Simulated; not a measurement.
In DFT-PBEsol with PAW potentials, V in the bcc (W type) structure (Im-3m) relaxes to a = 2.958 Å.

Electronic character: metallic (no gap). The magnetic state found is non-magnetic (starting moments vanished).

The bulk modulus is 197 GPa. The relaxed-ion elastic constants in GPa are C11 = 293, C12 = 149, C44 = 21.5. The elastic constants imply a Debye temperature near 336 K.

Measured, for comparison: a (Å) 3.021 [static lattice; 0 K; as given in Daniel Mejia-Rodriguez, S. B. Trickey, Physical review. B. (2018), arXiv:1807.09216] against 2.958; B₀ (GPa) 161 [static lattice; 0 K; as given in H. Levämäki, M. P. J. Punkkinen, K. Kokko et al., Physical Review B (2014), arXiv:1402.3671] against 197; C11 (GPa) 232 [0 K or low temperature; 0 K; as given in Rui Wang, Xiaoxiao Ma, Linfeng Zhang et al., Physical Review Materials (2022), arXiv:2209.12322] against 293. The calculation is for a static lattice.

Symmetry was held in the PBEsol relaxation. The workflow began spin-polarised and lost its moments. The volume moved by 22 % from the start of the relaxation. As this level gives no gap, shear constants depend on the k-mesh and smearing (Fermi–Dirac, 0.1 eV here). On the denser mesh and wider smearing of the elastic run this cell carries a stress of 0.4 GPa.

Potentials: the later of the program's two PAW sets.
